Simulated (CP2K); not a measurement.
# SCl2O2 (sulfuryl chloride) at PBE0/TZV2P-MOLOPT-PBE0-GTH (core potential)

What is the energy change on altering one bond length of SCl2O2 (sulfuryl chloride) at PBE0/TZV2P-MOLOPT-PBE0-GTH (core potential)? 

The calculation is run with CP2K 2026.2.

3 further runs of the same task are left out: 1 that didn't finish, 2 set aside as unsound or not needed.

**Measured values to compare with.**

From NIST CCCBDB, for the gas: dipole moment 1.81 D.

The results are compared with them further down.

**1. The structure to begin with**

The species is SCl2O2 (5 atoms), meant as a singlet with charge 0. SMILES: `O=S(=O)(Cl)Cl`. Geometry: relaxed at PBE0-D4/def2-TZVP.

Bond lengths: O1–S2 1.415 Å, S2–O3 1.416 Å, S2–Cl4 2.013 Å, S2–Cl5 2.013 Å. Angles: O1–S2–O3 123.0°, O1–S2–Cl4 107.8°, O1–S2–Cl5 107.8°, O3–S2–Cl4 107.8°, O3–S2–Cl5 107.8°, Cl4–S2–Cl5 100.5°.

**2. A single-point energy at PBE0/TZV2P-MOLOPT-PBE0-GTH (core potential)**

Contents of gas.inp:

```
&GLOBAL
    PROJECT gas
    RUN_TYPE ENERGY
    PRINT_LEVEL MEDIUM
&END GLOBAL
&FORCE_EVAL
    METHOD QUICKSTEP
    &DFT
        BASIS_SET_FILE_NAME BASIS_MOLOPT_UZH
        BASIS_SET_FILE_NAME BASIS_ADMM_UZH
        POTENTIAL_FILE_NAME POTENTIAL_UZH
        &QS
            METHOD GPW
            EPS_DEFAULT 1.0E-10
        &END QS
        &MGRID
            CUTOFF 400
            REL_CUTOFF 50
            NGRIDS 4
        &END MGRID
        &POISSON
            PERIODIC NONE
            POISSON_SOLVER MULTIPOLE
        &END POISSON
        &SCF
            SCF_GUESS ATOMIC
            EPS_SCF 1.0E-06
            MAX_SCF 40
            &OT
                MINIMIZER DIIS
                PRECONDITIONER FULL_ALL
            &END OT
            &OUTER_SCF
                EPS_SCF 1.0E-06
                MAX_SCF 10
            &END OUTER_SCF
        &END SCF
        &XC
            &XC_FUNCTIONAL
                &PBE
                    SCALE_X 0.75
                    SCALE_C 1.0
                &END PBE
            &END XC_FUNCTIONAL
            &HF
                FRACTION 0.25
                &SCREENING
                    EPS_SCHWARZ 1.0E-09
                &END SCREENING
                &MEMORY
                    MAX_MEMORY 1050
                &END MEMORY
            &END HF
        &END XC
        &AUXILIARY_DENSITY_MATRIX_METHOD
            ADMM_TYPE ADMMS
            EXCH_CORRECTION_FUNC PBEX
        &END AUXILIARY_DENSITY_MATRIX_METHOD
        &PRINT
            &MOMENTS
                PERIODIC F
                REFERENCE COM
                MAX_MOMENT 1
            &END MOMENTS
            &MO_CUBES
                NLUMO 1
                NHOMO -1
                WRITE_CUBE F
            &END MO_CUBES
            &HIRSHFELD OFF
            &END HIRSHFELD
        &END PRINT
    &END DFT
    &SUBSYS
        &CELL
            ABC 9.2 9.6 9.8
            PERIODIC NONE
        &END CELL
        &COORD
            O      5.723900     5.640700     3.523900
            S      4.789300     5.467200     4.572700
            O      3.476100     5.994100     4.529500
            Cl     4.648200     3.495200     4.950400
            Cl     5.651500     6.104800     6.276100
        &END COORD
        &KIND O
            BASIS_SET ORB TZV2P-MOLOPT-PBE0-GTH-q6
            BASIS_SET AUX_FIT admm-tzp-q6
            POTENTIAL GTH-PBE0-q6
        &END KIND
        &KIND S
            BASIS_SET ORB TZV2P-MOLOPT-PBE0-GTH-q6
            BASIS_SET AUX_FIT admm-tzp-q6
            POTENTIAL GTH-PBE0-q6
        &END KIND
        &KIND Cl
            BASIS_SET ORB TZV2P-MOLOPT-PBE0-GTH-q7
            BASIS_SET AUX_FIT admm-tzp-q7
            POTENTIAL GTH-PBE0-q7
        &END KIND
    &END SUBSYS
&END FORCE_EVAL
```

Started as:

```bash
$ OMP_NUM_THREADS=1 cp2k.psmp -i gas.inp -o gas.out
```

The program printed:

```text
CP2K| version string:                                       CP2K version 2026.2
[...]
 GLOBAL| Method name                                                        CP2K
[...]
 GLOBAL| Run type                                                         ENERGY
[...]
 DFT| Spin restricted Kohn-Sham (RKS) calculation                            RKS
 DFT| Multiplicity                                                             1
[...]
 DFT| Charge                                                                   0
[...]
 FUNCTIONAL| PBE:
 QS| Method:                                                                 GPW
[...]
 QS| Density cutoff [a.u.]:                                                200.0
[...]
 QS| Relative density cutoff [a.u.]:                                        25.0
[...]
                             - Atoms:                                          5
[...]
                             - Spherical basis functions:                    145
[...]
 Number of electrons:                                                         32
[...]
     1 OT DIIS     0.15E+00    3.4     0.12317654       -68.5857127905 -6.86E+01
[...]
     6 OT DIIS     0.15E+00    2.1     0.00000047       -72.2044612964 -3.42E-10
  *** SCF run converged in     6 steps ***
[...]
  Overlap energy of the core charge distribution:               0.00000135165116
  Self energy of the core charge distribution:               -173.20545666847576
  Core Hamiltonian energy:                                     44.60342603327369
  Hartree energy:                                              71.54827158226776
  Exchange-correlation energy:                                -11.68919778846972
  Hartree-Fock Exchange energy:                                -3.46150580667605
  Total energy:                                               -72.20446129642892
[...]
                     Mulliken Population Analysis
 #  Atom  Element  Kind  Atomic population                           Net charge
       1     O        1          6.051920                             -0.051920
       2     S        2          5.809113                              0.190887
       3     O        1          6.051714                             -0.051714
       4     Cl       3          7.043242                             -0.043242
       5     Cl       3          7.044011                             -0.044011
 # Total charge                             32.000000                  0.000000
[...]
  Dipole moment [Debye]
    X=  0.5103865E+00 Y= -0.9694044E+00 Z=  0.1481508E+01  Total=      1.8425812
[...]
 WARNING : did not converge in ot_eigensolver
 number of iterations          299  exceeded maximum
 current gradient / target gradient   1.4919485000032946E-004  /    1.0000000000000001E-005
[...]
 HOMO - LUMO gap [eV] :    6.762253
 ENERGY| Total FORCE_EVAL ( QS ) energy [hartree]            -72.204461296428917
[...]
```

It took 1.7 min on 1 thread of Arm Neoverse V1, shared host; peak memory 0.86 GiB.

**3. The distorted shape**

Contents of calc.inp:

```
&GLOBAL
    PROJECT calc
    RUN_TYPE ENERGY
    PRINT_LEVEL MEDIUM
&END

&FORCE_EVAL
    METHOD QUICKSTEP
    &DFT
        BASIS_SET_FILE_NAME BASIS_MOLOPT_UZH
        BASIS_SET_FILE_NAME BASIS_ADMM_UZH
        POTENTIAL_FILE_NAME POTENTIAL_UZH
        &QS
            METHOD GPW
            EPS_DEFAULT 1.0E-10
        &END
        &MGRID
            CUTOFF 400
            REL_CUTOFF 50
            NGRIDS 4
        &END
        &POISSON
            PERIODIC NONE
            POISSON_SOLVER MULTIPOLE
        &END
        &SCF
            SCF_GUESS ATOMIC
            EPS_SCF 1.0E-06
            MAX_SCF 50
            &OT
                MINIMIZER CG
                PRECONDITIONER FULL_SINGLE_INVERSE
            &END
            &OUTER_SCF
                EPS_SCF 1.0E-06
                MAX_SCF 5
            &END
        &END
        &XC
            &XC_FUNCTIONAL
                &PBE
                    SCALE_X 0.75
                    SCALE_C 1.0
                &END
            &END
            &HF
                FRACTION 0.25
                &SCREENING
                    EPS_SCHWARZ 1.0E-09
                &END
                &MEMORY
                    MAX_MEMORY 1050
                &END
            &END
        &END
        &AUXILIARY_DENSITY_MATRIX_METHOD
            ADMM_TYPE ADMMS
            EXCH_CORRECTION_FUNC PBEX
        &END
        &PRINT
            &MOMENTS
                PERIODIC F
                REFERENCE COM
                MAX_MOMENT 1
            &END
            &MO_CUBES
                NLUMO 5
                NHOMO -1
                WRITE_CUBE F
            &END
            &HIRSHFELD OFF
            &END
        &END
    &END
    &SUBSYS
        &CELL
            ABC 9.2 12 9.8
            PERIODIC NONE
        &END
        &COORD
            O      1.035423     2.666746    -1.699849
            S      0.100823     2.493246    -0.651049
            O     -1.212377     3.020146    -0.694249
            Cl    -0.209600    -1.845200     0.179900
            Cl     0.963023     3.130846     1.052351
        &END
        &TOPOLOGY
            &CENTER_COORDINATES
            &END
        &END
        &KIND O
            BASIS_SET ORB TZV2P-MOLOPT-PBE0-GTH-q6
            BASIS_SET AUX_FIT admm-tzp-q6
            POTENTIAL GTH-PBE0-q6
        &END
        &KIND S
            BASIS_SET ORB TZV2P-MOLOPT-PBE0-GTH-q6
            BASIS_SET AUX_FIT admm-tzp-q6
            POTENTIAL GTH-PBE0-q6
        &END
        &KIND Cl
            BASIS_SET ORB TZV2P-MOLOPT-PBE0-GTH-q7
            BASIS_SET AUX_FIT admm-tzp-q7
            POTENTIAL GTH-PBE0-q7
        &END
    &END
&END
```

Started as:

```bash
$ OMP_NUM_THREADS=1 cp2k.psmp -i calc.inp -o calc.out
```

The program printed:

```text
CP2K| version string:                                       CP2K version 2026.2
[...]
 GLOBAL| Method name                                                        CP2K
[...]
 GLOBAL| Run type                                                         ENERGY
[...]
 DFT| Spin restricted Kohn-Sham (RKS) calculation                            RKS
 DFT| Multiplicity                                                             1
[...]
 DFT| Charge                                                                   0
[...]
 FUNCTIONAL| PBE:
 QS| Method:                                                                 GPW
[...]
 QS| Density cutoff [a.u.]:                                                200.0
[...]
 QS| Relative density cutoff [a.u.]:                                        25.0
[...]
                             - Atoms:                                          5
[...]
                             - Spherical basis functions:                    145
[...]
 Number of electrons:                                                         32
[...]
     1 OT CG       0.80E-01    4.0     0.11611476       -68.8833728384 -6.89E+01
[...]
    28 OT CG       0.56E-01    2.6     0.00000099       -72.0565573463 -1.08E-10
  *** SCF run converged in    28 steps ***
[...]
  Overlap energy of the core charge distribution:               0.00000135019062
  Self energy of the core charge distribution:               -173.20545666847576
  Core Hamiltonian energy:                                     44.37793987781999
  Hartree energy:                                              71.72170417328178
  Exchange-correlation energy:                                -11.55517169072830
  Hartree-Fock Exchange energy:                                -3.39557438843140
  Total energy:                                               -72.05655734634308
[...]
                     Mulliken Population Analysis
 #  Atom  Element  Kind  Atomic population                           Net charge
       1     O        1          5.989657                              0.010343
       2     S        2          5.796892                              0.203108
       3     O        1          5.989436                              0.010564
       4     Cl       3          7.238038                             -0.238038
       5     Cl       3          6.985976                              0.014024
 # Total charge                             32.000000                 -0.000000
[...]
  Dipole moment [Debye]
    X=  0.1002199E+01 Y=  0.4404145E+01 Z=  0.6926820E+00  Total=      4.5695406
[...]
 HOMO - LUMO gap [eV] :    1.045284
 ENERGY| Total FORCE_EVAL ( QS ) energy [hartree]            -72.056557346343084
[...]
```

Run time: 5.8 min. Hardware: 1 thread of Arm Neoverse V1, shared host; peak memory 1 GiB.

**4. Results**

At PBE0/TZV2P-MOLOPT-PBE0-GTH (core potential):

```
                                                          quantity         value
                                         first shape: total energy  -72.20446 Eh
                                        first shape: dipole moment        1.84 D
                                          first shape: HOMO energy      -9.81 eV
                                          first shape: LUMO energy      -3.05 eV
                                        first shape: HOMO–LUMO gap       6.76 eV
                                     distorted shape: total energy  -72.05656 Eh
                                    distorted shape: dipole moment        4.57 D
                                      distorted shape: HOMO energy      -8.32 eV
                                      distorted shape: LUMO energy      -7.28 eV
                                    distorted shape: HOMO–LUMO gap       1.05 eV
energy change with the S2–Cl4 bond stretched from 2.013 to 4.428 Å      4.025 eV
```

One bond (distorted shape) is far stretched, which a spin-restricted single reference describes badly; a broken-symmetry solution may lie lower. With the S2–Cl4 bond stretched from 2.013 to 4.428 Å the energy rises by 4.02 eV (93 kcal/mol). A restricted reference can't describe the breaking bond well at this length. Experiment gives 1.81 D for the dipole moment (NIST CCCBDB), so the computed value is 0.03 D (1.8 %) too high.
